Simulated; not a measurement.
In plane-wave PAW r²SCAN+D4, Cr in the bcc (W type) structure (Im-3m) relaxes to a = 2.945 Å.

Electronic character: metallic (no gap). The magnetic state found is antiferromagnetic.

Measured, for comparison: a (Å) 2.877 [static lattice; 0 K; as given in H. Levämäki, M. P. J. Punkkinen, K. Kokko et al., Physical Review B (2014), arXiv:1402.3671] against 2.945. The calculation is for a static lattice.

Symmetry was held in the r²SCAN+D4 relaxation, as lowered by the spin order. The final state is antiferromagnetic, chosen from 3 collinear starts compared on coarse meshes (ties went to the first, and starts can fall back to one state), not a proven ground state. Textbook magnetic order: a spin-density-wave antiferromagnet. Other orbital occupations within this spin state were not tried. For itinerant 3d metals, meta-GGAs of the SCAN family and hybrids are commonly reported to give too large moments. The pairwise dispersion correction was not fitted to metals.

Potentials: the later of the program's two PAW sets.
